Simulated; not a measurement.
# PH₄+ (triplet): one geometry, many settings

Aim: run PH₄+ (triplet) at one geometry under a spread of methods and options, and see what each costs and gives.

Program: an electronic-structure code, Gaussian basis. Level of theory: the settings change from run to run. These are calculated values, not measurements.

14 further runs of the same task are left out: 1 for a known fault of the program, 5 that didn't finish, 8 set aside as unsound or not needed.

## 1. The system

The geometry is a PBE0/def2-TZVP stationary point (not a proven minimum) of the parent state, kept for this charge and spin.

5 atoms, charge 1, spin multiplicity 3.

Atoms are counted from 1 here; the program's logs count them from 0.

Bond lengths: P1–H2 1.401 Å, P1–H3 1.401 Å, P1–H4 1.401 Å, P1–H5 1.401 Å. Angles: H2–P1–H3 109.5°, H2–P1–H4 109.5°, H2–P1–H5 109.5°, H3–P1–H4 109.5°, H3–P1–H5 109.5°, H4–P1–H5 109.5°.

## 2. NEVPT2(2,3)/6-31G

File in.yaml:

```yaml
crystal:
  periodic: [false, false, false]
  atoms:
    - {symbol: P, position_ang: [0.000000, 0.000000, 0.000000]}
    - {symbol: H, position_ang: [0.807173, 0.810283, 0.808501]}
    - {symbol: H, position_ang: [-0.810979, -0.806178, 0.808796]}
    - {symbol: H, position_ang: [-0.806323, 0.807018, -0.812604]}
    - {symbol: H, position_ang: [0.810129, -0.811123, -0.804693]}
basis:
  gaussian: {orbitals: 6-31G}
total_charge: 1
magnetization: {spin_polarized: false, initial_magnetization: 2}
correlation: {method: sc_nevpt2, electrons: valence, active_space: {window: {electrons: 2, orbitals: 3}, states: [{multiplicity: 3, weights: [1, 1]}], root: 1}}
```

The run is started by

```sh
dft run in.yaml --threads 1 --pin off --events-out ev --progress --plain --max-ram 2393MiB
```

Log (excerpt; [...] marks lines left out):

```text
Functional definition: HF
  name "HF"
  cite "Fock, Z. Phys. 61, 126 (1930) doi:10.1007/BF01340294"
  parent pbe
[...]
449 factors; integrals over basis functions are off by at most 3.6e-8 eV
[...]
a density is far from that of the atoms, so the factors are made again for it
456 factors; integrals over basis functions are off by at most 3.6e-8 eV
[...]
mean field -9314.99835866 eV, -342.3198757481 hartree, gradient 2.8e-6 eV, S^2 2.000000; 18 other end points of the search recorded, 0 dependent functions left out
reference -9313.94285980 eV, -342.2810868803 hartree; 10, 8 occupied and 11, 13 virtual orbitals, 456 factors
state -9314.91329400 eV, -342.3167496796 hartree
state -9312.96181575 eV, -342.2450341765 hartree
state -9314.91329400 eV, -342.3167496796 hartree; corrected -9316.53432984 eV, -342.3763216477 hartree
state -9312.96181575 eV, -342.2450341765 hartree; corrected -9314.66275247 eV, -342.3075424482 hartree
Total energy: -9314.66275247 eV, -342.3075424482 hartree
```

It took 1.9 s on 1 thread of Arm Neoverse V1, shared host.

From the report: 9 determinants; active occupations (of the averaged states) 1.00, 0.50, 0.50.

## 3. MRCISD+Q(4,3)/6-31G

Edit in.yaml of step 2 so:

```diff
@@ -12,2 +12,4 @@
 magnetization: {spin_polarized: false, initial_magnetization: 2}
-correlation: {method: sc_nevpt2, electrons: valence, active_space: {window: {electrons: 2, orbitals: 3}, states: [{multiplicity: 3, weights: [1, 1]}], root: 1}}
+hamiltonian: {pseudopotentials: {relativity: scalar}}
+correlation: {method: fic_mrcisd_q, electrons: all, active_space: {window: {electrons: 4, orbitals: 3}}}
+scf: {lower_state_search: off}
```

Launched as before.

Log (excerpt; [...] marks lines left out):

```text
Functional definition: HF
  name "HF"
  cite "Fock, Z. Phys. 61, 126 (1930) doi:10.1007/BF01340294"
  parent pbe
[...]
271 factors; integrals over basis functions are off by at most 2.2e-4 eV
[...]
mean field -9334.93706249 eV, -343.0526095989 hartree, gradient 2.2e-6 eV, S^2 2.000000; 0 other end points of the search recorded, 0 dependent functions left out
reference -9334.93706249 eV, -343.0526095989 hartree; 10, 8 occupied and 11, 13 virtual orbitals, 271 factors
state -9334.93706249 eV, -343.0526095989 hartree
contracted CI cycle   1: correlation 0.00000000 eV, 0.0000000000 hartree, residual 1.11e1 eV
contracted CI cycle   2: correlation -2.04519763 eV, -0.0751596268 hartree, residual 2.63e0 eV
contracted CI cycle   3: correlation -2.14598727 eV, -0.0788635775 hartree, residual 8.21e-1 eV
contracted CI cycle   4: correlation -2.15662870 eV, -0.0792546430 hartree, residual 3.35e-1 eV
contracted CI cycle   5: correlation -2.16169527 eV, -0.0794408359 hartree, residual 2.90e-1 eV
contracted CI cycle   6: correlation -2.16397314 eV, -0.0795245461 hartree, residual 1.33e-1 eV
contracted CI cycle   7: correlation -2.16431758 eV, -0.0795372040 hartree, residual 4.75e-2 eV
contracted CI cycle   8: correlation -2.16435176 eV, -0.0795384603 hartree, residual 1.88e-2 eV
contracted CI cycle   9: correlation -2.16435808 eV, -0.0795386924 hartree, residual 7.29e-3 eV
contracted CI cycle  10: correlation -2.16435925 eV, -0.0795387354 hartree, residual 3.21e-3 eV
contracted CI cycle  11: correlation -2.16435945 eV, -0.0795387427 hartree, residual 1.46e-3 eV
state -9334.93706249 eV, -343.0526095989 hartree; corrected -9337.24619942 eV, -343.1374688158 hartree
WARN: 1 active orbitals are nearly empty or full. The corrections depend on them more than the energy does, and are more stable in an active space without them
Total energy: -9337.24619942 eV, -343.1374688158 hartree
Relativity: scalar
Checks for a lower state left out: stability, starts, cluster_reference, orbital_swaps, neighbouring_geometries, increment
```

Run time: 0.4 s. Hardware: 1 thread of Arm Neoverse V1, shared host.

From the report: 9 determinants; active occupations 2.00, 1.00, 1.00. The report marks this result as in doubt.

## 4. NEVPT2(4,4)/6-31G

Edit in.yaml of step 3 so:

```diff
@@ -12,4 +12,3 @@
 magnetization: {spin_polarized: false, initial_magnetization: 2}
-hamiltonian: {pseudopotentials: {relativity: scalar}}
-correlation: {method: fic_mrcisd_q, electrons: all, active_space: {window: {electrons: 4, orbitals: 3}}}
-scf: {lower_state_search: off}
+correlation: {method: sc_nevpt2, electrons: outside_noble_gas, active_space: {window: {electrons: 4, orbitals: 4}, states: [{multiplicity: 3, weights: [0.5, 1, 1]}]}}
+output: {forces: true}
```

The command is unchanged.

Log (excerpt; [...] marks lines left out):

```text
Functional definition: HF
  name "HF"
  cite "Fock, Z. Phys. 61, 126 (1930) doi:10.1007/BF01340294"
  parent pbe
[...]
449 factors; integrals over basis functions are off by at most 3.6e-8 eV
[...]
a density is far from that of the atoms, so the factors are made again for it
456 factors; integrals over basis functions are off by at most 3.6e-8 eV
[...]
mean field -9314.99835866 eV, -342.3198757481 hartree, gradient 2.8e-6 eV, S^2 2.000000; 18 other end points of the search recorded, 0 dependent functions left out
reference -9313.94285980 eV, -342.2810868803 hartree; 10, 8 occupied and 11, 13 virtual orbitals, 456 factors
state -9315.18613812 eV, -342.3267765160 hartree
state -9315.04276415 eV, -342.3215076196 hartree
state -9312.61487156 eV, -342.2322842128 hartree
state -9315.18613812 eV, -342.3267765160 hartree; corrected -9316.73321962 eV, -342.3836307124 hartree
state -9315.04276415 eV, -342.3215076196 hartree; corrected -9316.51515406 eV, -342.3756169510 hartree
state -9312.61487156 eV, -342.2322842128 hartree; corrected -9314.30908287 eV, -342.2945453301 hartree
[...]
WARN: the results are in doubt because the forces break the atoms' symmetry
Total energy: -9315.67633870 eV, -342.3447910549 hartree
Atom 0 at     0.000000     0.000000     0.000000 Å, force     0.000212    -0.036554    -7.520091 eV/Å
Atom 1 at     0.807173     0.810283     0.808501 Å, force     4.491441     4.504341     3.597675 eV/Å
Atom 2 at    -0.810979    -0.806178     0.808796 Å, force    -4.483920    -4.461795     3.568046 eV/Å
Atom 3 at    -0.806323     0.807018    -0.812604 Å, force    -0.633291     0.627087     0.174104 eV/Å
Atom 4 at     0.810129    -0.811123    -0.804693 Å, force     0.625558    -0.633078     0.180265 eV/Å
Dipole moment:    -0.006018    -0.006328    -0.064763 e Å
In doubt: the forces break the atoms' symmetry
```

It took 2.6 s on 1 thread of Arm Neoverse V1, shared host.

From the report: 36 determinants; active occupations (of the averaged states) 1.57, 1.40, 0.68, 0.36. Mind the lines of doubt at the end of the log.

## 5. NEVPT4(SD)(2,6)/6-31G

Edit in.yaml of step 4 so:

```diff
@@ -12,3 +12,2 @@
 magnetization: {spin_polarized: false, initial_magnetization: 2}
-correlation: {method: sc_nevpt2, electrons: outside_noble_gas, active_space: {window: {electrons: 4, orbitals: 4}, states: [{multiplicity: 3, weights: [0.5, 1, 1]}]}}
-output: {forces: true}
+correlation: {method: fic_nevpt4_sd, electrons: all, active_space: {window: {electrons: 2, orbitals: 6}}}
```

The command is unchanged.

Log (excerpt; [...] marks lines left out):

```text
Functional definition: HF
  name "HF"
  cite "Fock, Z. Phys. 61, 126 (1930) doi:10.1007/BF01340294"
  parent pbe
[...]
268 factors; integrals over basis functions are off by at most 2.2e-4 eV
[...]
mean field -9314.99815983 eV, -342.3198684414 hartree, gradient 7.7e-7 eV, S^2 2.000000; 19 other end points of the search recorded, 0 dependent functions left out
[...]
reference -9313.94264671 eV, -342.2810790497 hartree; 10, 8 occupied and 11, 13 virtual orbitals, 268 factors
state -9315.01427133 eV, -342.3204605279 hartree
state -9315.01427133 eV, -342.3204605279 hartree; corrected -9317.14883234 eV, -342.3989041982 hartree
WARN: 2 active orbitals are nearly empty or full. The corrections depend on them more than the energy does, and are more stable in an active space without them
Total energy: -9317.14883234 eV, -342.3989041982 hartree
```

Run time: 6 s. Hardware: 1 thread of Arm Neoverse V1, shared host.

From the report: 36 determinants; active occupations 1.00, 1.00, 0.00, 0.00, 0.00, 0.00. The report marks this result as in doubt.

## 6. The runs in one table

 † marks a result that the program doubts.

```tsv
level	correlated	functions	energy (eV)	time
NEVPT2(2,3)/6-31G (excited root 1 of an average)	valence	21	-9314.6628	1.9 s
MRCISD+Q(4,3)/6-31G (relativity set) †	all	21	-9337.2462	0.4 s
NEVPT2(4,4)/6-31G (mean of several states) †	outside noble gas	21	-9315.6763	2.6 s
NEVPT4(SD)(2,6)/6-31G †	all	21	-9317.1488	6 s
```

## 7. What came out

| quantity | value |
| --- | --- |
| runs | 4 |
| quickest | MRCISD+Q(4,3)/6-31G (relativity set) †, 0.4 s |
| slowest | NEVPT4(SD)(2,6)/6-31G †, 6 s |

What this shows: Total energies in different bases, with other cores or another treatment of relativity can't be set against each other. NEVPT4(SD)(2,6)/6-31G † took 15 times as long as MRCISD+Q(4,3)/6-31G (relativity set) †; the jobs differ in more than the method.
